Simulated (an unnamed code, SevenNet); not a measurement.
For 2H MoS₂, the machine-learned potential SevenNet-l3i5 (trained on PBE and PBE+U data) gives:

```
Property                          Result
------------------------------  --------
equilibrium lattice constant a   3.189 Å
c axis length                   14.661 Å
```

Q: What does HSE06 in the unnamed code (PAW) give for the same quantities?

A: 
- lattice constant a: 3.150 Å (shrinks by 1.2 %)
- lattice parameter c: 14.337 Å (decreases by 2.2 %)

For comparison: lattice constant a 3.16 Å (measured, 300 K, not corrected to a static lattice; as tabulated in arXiv:1605.07067); lattice parameter c 12.294 Å (measured, 300 K, not corrected to a static lattice; as tabulated in arXiv:1605.07067).

Changes are worked out from the printed values.

Unless a cell is named, each level is at its own relaxed cell (SevenNet-l3i5 21.52, HSE06 20.54 Å³/atom).

The crystal itself was run without spin with HSE06; a magnetic state was not tried in these runs.

Caveats: the cell comes from a level without a dispersion term, which matters for the spacing of layers, chains or molecules (HSE06). The unnamed code's density-functional and Hartree–Fock values are scalar-relativistic unless marked +SOC, with PAW data made under PBE.

The unnamed code is a first-principles code.
